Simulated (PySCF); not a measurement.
**B3LYP/6-31G run of BH3 (SMILES [H]B([H])[H])**

Aim: the energy change on altering one bond length of BH3 at B3LYP/6-31G, from 2 runs. 

Program for the calculation: PySCF 2.14.0.

12 further runs of the same task are left out: 1 that didn't finish, 11 set aside as unsound or not needed.

## (1) Starting point

BH3 has 4 atoms, charge 0, and is taken as a singlet. As SMILES, `[H]B([H])[H]`. The shape is that of a GFN2-xTB optimisation.

Bond lengths: B1–H2 1.164 Å, B1–H3 1.165 Å, B1–H4 1.165 Å. Angles: H2–B1–H3 120.0°, H2–B1–H4 120.0°, H3–B1–H4 120.0°.

## (2) A single-point energy at B3LYP/6-31G

Contents of calc.py:

```python
from pyscf import gto, dft

system = gto.M(
    atom='''
B      0.000113     0.000057    -0.002646
H      2.199396    -0.057296     0.028875
H     -1.049441     1.933965    -0.035243
H     -1.150087    -1.876725     0.009014
''',
    spin=0,
    verbose=4,
    max_memory=1860,
    unit='bohr',
    basis='6-31g',
)

mf = dft.RKS(system)
mf.xc = 'b3lyp'
mf.conv_tol = 1e-10
mf.grids.level = 5
mf.kernel()
if not mf.converged:
    mf = mf.newton().run(mf.mo_coeff, mf.mo_occ)

e_final = mf.e_tot
print('E(%s) = %.9f' % ('B3LYP', e_final))
```

Command:

```sh
$ OMP_NUM_THREADS=1 python calc.py
```

Standard output:

```text
PySCF version 2.14.0

[INPUT] num. atoms = 4
[INPUT] num. electrons = 8
[INPUT] charge = 0
[INPUT] spin (= nelec alpha-beta = 2S) = 0
[INPUT] symmetry False subgroup None
[INPUT] Mole.unit = bohr
[INPUT] Symbol           X                Y                Z      unit          X                Y                Z       unit  Magmom
[INPUT]  1 B      0.000059797025   0.000030163101  -0.001400202900 AA    0.000113000000   0.000057000000  -0.002646000000 Bohr   0.0
[INPUT]  2 H      1.163870240989  -0.030319737477   0.015279991965 AA    2.199396000000  -0.057296000000   0.028875000000 Bohr   0.0
[INPUT]  3 H     -0.555340261405   1.023410204717  -0.018649792444 AA   -1.049441000000   1.933965000000  -0.035243000000 Bohr   0.0
[INPUT]  4 H     -0.608599830975  -0.993120101164   0.004770003379 AA   -1.150087000000  -1.876725000000   0.009014000000 Bohr   0.0

nuclear repulsion = 7.60308074838006
number of shells = 11
number of NR pGTOs = 34
number of NR cGTOs = 15
basis = 6-31g
ecp = {}

******** <class 'pyscf.dft.rks.RKS'> ********
method = RKS
initial guess = minao
damping factor = 0
level_shift factor = 0
DIIS = <class 'pyscf.scf.diis.CDIIS'>
diis_start_cycle = 1
diis_space = 8
diis_damp = 0
SCF conv_tol = 1e-10
SCF conv_tol_grad = None
SCF max_cycles = 50
direct_scf = True
direct_scf_tol = 1e-13
XC library pyscf.dft.libxc version 7.0.0
    S. Lehtola, C. Steigemann, M. J.T. Oliveira, and M. A.L. Marques.,  SoftwareX 7, 1–5 (2018)
XC functionals = b3lyp
    P. J. Stephens, F. J. Devlin, C. F. Chabalowski, and M. J. Frisch.,  J. Phys. Chem. 98, 11623 (1994)
radial grids:
    Treutler-Ahlrichs [JCP 102, 346 (1995); DOI:10.1063/1.469408] (M4) radial grids

becke partition: Becke, JCP 88, 2547 (1988); DOI:10.1063/1.454033
pruning grids: <function nwchem_prune>
grids dens level: 5
symmetrized grids: False
atomic radii adjust function: <function treutler_atomic_radii_adjust>
small_rho_cutoff = 0
Set gradient conv threshold to 1e-05
Initial guess from minao.
tot grids = 113784
init E= -26.3853431860108
  HOMO = -0.392825153349235  LUMO = -0.130090585108043  gap/eV = 7.14937
cycle= 1 E= -26.6012661489126  delta_E= -0.216  |g|= 0.0893  |ddm|= 1.42
  HOMO = -0.338582457891546  LUMO = -0.052294684487282  gap/eV = 7.79029
cycle= 2 E= -26.604199664624  delta_E= -0.00293  |g|= 0.0378  |ddm|= 0.159
  HOMO = -0.35646310643814  LUMO = -0.0687465265850575  gap/eV = 7.82917
cycle= 3 E= -26.6047538180769  delta_E= -0.000554  |g|= 0.00843  |ddm|= 0.0545
  HOMO = -0.355857239042836  LUMO = -0.066892037082988  gap/eV = 7.86314
cycle= 4 E= -26.6047790561891  delta_E= -2.52e-05  |g|= 0.000234  |ddm|= 0.00895
  HOMO = -0.355751897272686  LUMO = -0.0668283212096721  gap/eV = 7.86201
cycle= 5 E= -26.604779086669  delta_E= -3.05e-08  |g|= 7.48e-06  |ddm|= 0.000491
  HOMO = -0.355751329001721  LUMO = -0.0668268023736591  gap/eV = 7.86204
cycle= 6 E= -26.604779086693  delta_E= -2.4e-11  |g|= 2.87e-07  |ddm|= 2.17e-05
  HOMO = -0.355751328201278  LUMO = -0.0668267272206402  gap/eV = 7.86204
Extra cycle  E= -26.604779086693  delta_E= -7.82e-14  |g|= 9.54e-08  |ddm|= 6.49e-07
converged SCF energy = -26.604779086693
E(B3LYP) = -26.604779087
```

Wall time 1.5 s (1 thread of Arm Neoverse V1, shared host); peak memory 0.16 GiB.

## (3) The distorted shape at the same level

Contents of calc.py:

```python
from pyscf import gto, dft

molecule = gto.M(
    atom='''
B      0.999772    -1.842040     0.029650
H      2.163582    -1.872390     0.046330
H     -0.555340     1.023410    -0.018650
H      0.391112    -2.835190     0.035820
''',
    max_memory=1860,
    verbose=4,
    basis='6-31g',
    charge=0,
)

mf = dft.RKS(molecule)
mf.xc = 'b3lyp'
mf.grids.level = 5
mf.conv_tol = 1e-10
mf.kernel()
if not mf.converged:
    mf = mf.newton().run(mf.mo_coeff, mf.mo_occ)

e_final = mf.e_tot
print('E = %.10f Eh' % e_final)
```

Command:

```sh
$ OMP_NUM_THREADS=1 python calc.py
```

Standard output:

```text
PySCF version 2.14.0

[INPUT] num. atoms = 4
[INPUT] num. electrons = 8
[INPUT] charge = 0
[INPUT] spin (= nelec alpha-beta = 2S) = 0
[INPUT] symmetry False subgroup None
[INPUT] Mole.unit = angstrom
[INPUT] Symbol           X                Y                Z      unit          X                Y                Z       unit  Magmom
[INPUT]  1 B      0.999772000000  -1.842040000000   0.029650000000 AA    1.889295267009  -3.480951110494   0.056030379593 Bohr   0.0
[INPUT]  2 H      2.163582000000  -1.872390000000   0.046330000000 AA    4.088577428039  -3.538304298374   0.087551011351 Bohr   0.0
[INPUT]  3 H     -0.555340000000   1.023410000000  -0.018650000000 AA   -1.049440506016   1.933964613141  -0.035243392223 Bohr   0.0
[INPUT]  4 H      0.391112000000  -2.835190000000   0.035820000000 AA    0.739094564031  -5.357732611106   0.067689989782 Bohr   0.0

nuclear repulsion = 5.88412293988025
number of shells = 11
number of NR pGTOs = 34
number of NR cGTOs = 15
basis = 6-31g
ecp = {}

******** <class 'pyscf.dft.rks.RKS'> ********
method = RKS
initial guess = minao
damping factor = 0
level_shift factor = 0
DIIS = <class 'pyscf.scf.diis.CDIIS'>
diis_start_cycle = 1
diis_space = 8
diis_damp = 0
SCF conv_tol = 1e-10
SCF conv_tol_grad = None
SCF max_cycles = 50
direct_scf = True
direct_scf_tol = 1e-13
XC library pyscf.dft.libxc version 7.0.0
    S. Lehtola, C. Steigemann, M. J.T. Oliveira, and M. A.L. Marques.,  SoftwareX 7, 1–5 (2018)
XC functionals = b3lyp
    P. J. Stephens, F. J. Devlin, C. F. Chabalowski, and M. J. Frisch.,  J. Phys. Chem. 98, 11623 (1994)
radial grids:
    Treutler-Ahlrichs [JCP 102, 346 (1995); DOI:10.1063/1.469408] (M4) radial grids

becke partition: Becke, JCP 88, 2547 (1988); DOI:10.1063/1.454033
pruning grids: <function nwchem_prune>
grids dens level: 5
symmetrized grids: False
atomic radii adjust function: <function treutler_atomic_radii_adjust>
small_rho_cutoff = 0
Set gradient conv threshold to 1e-05
Initial guess from minao.
tot grids = 113784
init E= -26.2186318140881
  HOMO = -0.211183724376691  LUMO = -0.149874510494766  gap/eV = 1.66831
cycle= 1 E= -26.3065314644276  delta_E= -0.0879  |g|= 0.301  |ddm|= 1.46
  HOMO = -0.286569186423605  LUMO = -0.235657979785715  gap/eV = 1.38536
cycle= 2 E= -25.931183354654  delta_E= 0.375  |g|= 0.632  |ddm|= 1.68
  HOMO = -0.179728278338201  LUMO = -0.1078930025595  gap/eV = 1.95474
cycle= 3 E= -26.3099175942774  delta_E= -0.379  |g|= 0.306  |ddm|= 0.965
  HOMO = -0.208091773020586  LUMO = -0.135393608131477  gap/eV = 1.97822
cycle= 4 E= -26.3939950825654  delta_E= -0.0841  |g|= 0.033  |ddm|= 0.505
  HOMO = -0.213945675179361  LUMO = -0.135679015433596  gap/eV = 2.12974
cycle= 5 E= -26.392664887545  delta_E= 0.00133  |g|= 0.0534  |ddm|= 0.0408
  HOMO = -0.214215078425501  LUMO = -0.135387150037607  gap/eV = 2.14502
cycle= 6 E= -26.3925667422895  delta_E= 9.81e-05  |g|= 0.0546  |ddm|= 0.00275
  HOMO = -0.214183248042104  LUMO = -0.135325578269628  gap/eV = 2.14583
cycle= 7 E= -26.3925782582733  delta_E= -1.15e-05  |g|= 0.0543  |ddm|= 0.00057
  HOMO = -0.214425627849136  LUMO = -0.135422471142032  gap/eV = 2.14979
cycle= 8 E= -26.3931579650466  delta_E= -0.00058  |g|= 0.0459  |ddm|= 0.0123
  HOMO = -0.215321257766649  LUMO = -0.135845029038978  gap/eV = 2.16266
cycle= 9 E= -26.3946276002109  delta_E= -0.00147  |g|= 0.000231  |ddm|= 0.068
  HOMO = -0.215374265654784  LUMO = -0.13591282656381  gap/eV = 2.16226
cycle= 10 E= -26.3946275982702  delta_E= 1.94e-09  |g|= 0.000252  |ddm|= 0.000308
  HOMO = -0.215378549510917  LUMO = -0.135914223607638  gap/eV = 2.16233
cycle= 11 E= -26.3946276422151  delta_E= -4.39e-08  |g|= 3.29e-05  |ddm|= 0.000426
  HOMO = -0.215377821597649  LUMO = -0.135914253025479  gap/eV = 2.16231
cycle= 12 E= -26.394627642963  delta_E= -7.48e-10  |g|= 9.03e-07  |ddm|= 5.01e-05
  HOMO = -0.215377859591097  LUMO = -0.135914267434843  gap/eV = 2.16231
cycle= 13 E= -26.3946276429636  delta_E= -6.25e-13  |g|= 9.24e-08  |ddm|= 1.51e-06
  HOMO = -0.215377869406514  LUMO = -0.135914261642318  gap/eV = 2.16231
Extra cycle  E= -26.3946276429634  delta_E= 2.2e-13  |g|= 4.78e-07  |ddm|= 8.56e-07
converged SCF energy = -26.3946276429634
E = -26.3946276430 Eh
```

It took 2.1 s on 1 thread of Arm Neoverse V1, shared host; peak memory 0.17 GiB.

## (4) Summary of results

Level: B3LYP/6-31G.

| quantity | value |
| --- | --- |
| first shape: total energy | -26.60478 Eh |
| first shape: dipole moment | 0.00 D |
| first shape: HOMO energy | -9.68 eV |
| first shape: LUMO energy | -1.82 eV |
| first shape: HOMO–LUMO gap | 7.86 eV |
| distorted shape: total energy | -26.39463 Eh |
| distorted shape: dipole moment | 2.85 D |
| distorted shape: HOMO energy | -5.86 eV |
| distorted shape: LUMO energy | -3.70 eV |
| distorted shape: HOMO–LUMO gap | 2.16 eV |
| energy change with the B1–H3 bond stretched from 1.165 to 3.261 Å | 5.719 eV |

What this shows: One bond (distorted shape) is far stretched, which a spin-restricted single reference describes badly; a broken-symmetry solution may lie lower. With the B1–H3 bond stretched from 1.165 to 3.261 Å the energy rises by 5.72 eV (552 kJ/mol). The first shape isn't relaxed at this level, so the change isn't measured from a minimum. A restricted reference can't describe the breaking bond well at this length. Mulliken charges (distorted shape) run from -0.16 on H3 to +0.15 on B1.
